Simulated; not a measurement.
A short materials screen. Bulk modulus and its pressure derivative give the pressure that a small compression needs; a soft, simple solid makes a sensitive pressure gauge, a stiff one a good anvil or seat.

The yardstick is MgO. Hydrostatic compression by 3 % of the volume (V₀/V = 1.0309), no change of phase.

Methods, by column: B₀, B₀′: r²SCAN, Birch–Murnaghan fit of energy against volume; volume per atom: r²SCAN, relaxed cell.

Runs started from generated or typed cells of the structure named: Mg3Sb2; NiGe; MgO; CoAl. No claim is made that these are known or stable phases: CdZnO2 (P3m1, hP4); Ni2Ge (P6₃/mmc, hP6). Over 15 meV/atom above the lowest phase of their formula at hand: Ni2Ge (P6₃/mmc, hP6) (30 meV/atom, r²SCAN). Magnetic states: CoAl ferromagnetic, as set for this run. Magnetic at some levels of our runs and not at others: CoAl. Functionals of the SCAN family are commonly reported to give itinerant 3d magnets too large moments and volumes. Run without spin polarisation: NiGe, Ni2Ge (P6₃/mmc, hP6). Spin–orbit coupling is left out unless named.

Definitions used: linear estimate = B₀ × compression; P = (B₀/B₀′)[(V₀/V)^B₀′ − 1]; modulus under load = B₀ + B₀′P; relative pressure = P/P_ref.

```
crystal                     B₀ (GPa)  B₀′  V (Å³/atom)  measured B₀ (GPa)  linear estimate (GPa)  Murnaghan pressure (GPa)  modulus there (GPa)  pressure (relative)
--------------------------  --------  ---  -----------  -----------------  ---------------------  ------------------------  -------------------  -------------------
CdZnO2 (P3m1, hP4)               118  4.1        13.91                  –                    3.5                     3.825                  134                 0.71
Mg3Sb2 (P-3m1)                  45.9  4.2        26.18                  –                    1.4                     1.490                 52.2                 0.28
NiGe (Pnma)                      146  4.8        13.30                  –                    4.4                     6.937                  179                 1.28
Ni2Ge (P6₃/mmc, hP6)             195  4.9        11.51                  –                    5.9                     6.400                  226                 1.18
MgH2 (rutile)                   51.5  3.6        10.04                  –                    1.5                     1.656                 57.5                 0.31
MgO (rock salt), reference       167  4.1         9.29                170                    5.0                     5.413                  189                 1.00
CoAl (CsCl type)                 194  4.5        11.26                162                    5.8                     6.327                  222                 1.17
```

**Question.** In one row the value of «Murnaghan pressure (GPa)» was worked out wrongly and carried along the row. Which row, and what follows once it is corrected?

**Answer.** The row of NiGe shows 6.937. From its own inputs, P = (146/4.8) × (1.0309^4.8 − 1) = 4.784 GPa. Carried on: modulus there: 146 + 4.8 × 4.784 = 169 GPa; relative pressure: 4.784/5.413 = 0.88. The other rows agree with the rules.

With the correction: By relative pressure (highest first): Ni2Ge (P6₃/mmc, hP6) (1.18 ± 0.060) ≈ CoAl (1.17 ± 0.059), MgO (1.00 ± 0.050), NiGe (0.88 ± 0.045), CdZnO2 (P3m1, hP4) (0.71 ± 0.036), MgH2 (0.31 ± 0.015), Mg3Sb2 (0.28 ± 0.014). The ± follows from allowances picked for this note (B₀ 5 %, B₀′ 0.4), carried to first order and added in quadrature, each row's own inputs moving alone; ≈ joins neighbours closer than their two ± added in quadrature.

B₀, computed minus measured: MgO −2 %, CoAl +20 %. The miss passes 2.5 times the allowance (10 % at least for gaps, and where none is set) for CoAl; the cause may lie in the method, in the phase or state computed, or in the measured entry.

B₀′ is the least certain number of such a fit, often by half a unit. Where several phases of a formula are at hand, those over 0.1 eV/atom above the lowest were not drawn (by r²SCAN where it compared them, else by the largest value; a layered or molecular lowest phase counts only with a dispersion term); other phases could lie lower still. The rows are a sample and no shortlist: familiar crystals first, some related and some not, whatever their agreement with measurement; tables with many equal figures were not kept. Limits of the draw: no layered crystals, B₀′ of 2 to 8; no unfamiliar magnets, and cubic perovskites only if shown or known to be stable. As a rule kept out of such tables: 4f compounds, open-shell compounds run without a Hubbard term, cells found unstable in the tests at hand, cells close to a higher symmetry, and runs set to a pressure or over 12 % in volume from the crystal's fullest run. A dash marks a value that is not given here.

A measured value of the kinds listed is shown where the reference table holds a checked lead value of that kind for the structure, not marked there as doubtful, approximate or recalled, whatever its agreement with ours; values from the Materials Project, the COD, web pages and sources after 2024 are not used, and direct gaps only where our runs find the gap direct. Measured values: MgO B₀ (static lattice; 0 K value with the zero-point phonon effect removed), as given in Mejia-Rodriguez et al. 2018, arXiv:1807.09216. CoAl B₀ (room temperature), as given in arXiv:1910.09660. Differences from them hold thermal and zero-point effects unless the basis says static lattice.
